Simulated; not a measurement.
Question: SbSI in space group Pnma (No. 62; Sb on 4c, S on 4c, I on 4c) is relaxed with LDA in a plane-wave PAW code. What lattice parameters of the conventional cell result?

Answer: a = 8.293 Å, b = 4.014 Å, c = 9.937 Å.

Question: Give the free coordinates with the occupied sites.

Answer: In one choice of origin and axes:

```csv
atom,site,symmetry,x,y,z
Sb,4c,.m.,0.1275,0.7500,0.1244
S,4c,.m.,0.1590,0.2500,0.9512
I,4c,.m.,0.4889,0.2500,0.1692
```

Question: Is it a metal or does it have a gap at this level?

Answer: A gap of 1.41 eV, indirect.

Measured, for comparison: gap (eV) 1.88 [indirect; temperature not stated; as given in Keith T. Butler, Jarvist M. Frost, Aron Walsh, Energy & Environmental Science (2014), arXiv:1412.6929] against 1.41 (no spin–orbit coupling). The calculation is for a static lattice.

The first step of the workflow began from a Materials Project structure, measured or hypothetical; the Crystallography Open Database files this formula in space group No. 62, but the cells were not matched. Its standing as an ambient phase is unchecked. Symmetry was held in the LDA relaxation; its stability against distortions is not shown here. A crystal of weakly bound chains computed without a dispersion correction: the cell and the soft elastic constants depend strongly on that. Spin–orbit coupling is left out wherever it is not named.

Potentials: the later of the program's two PAW sets.
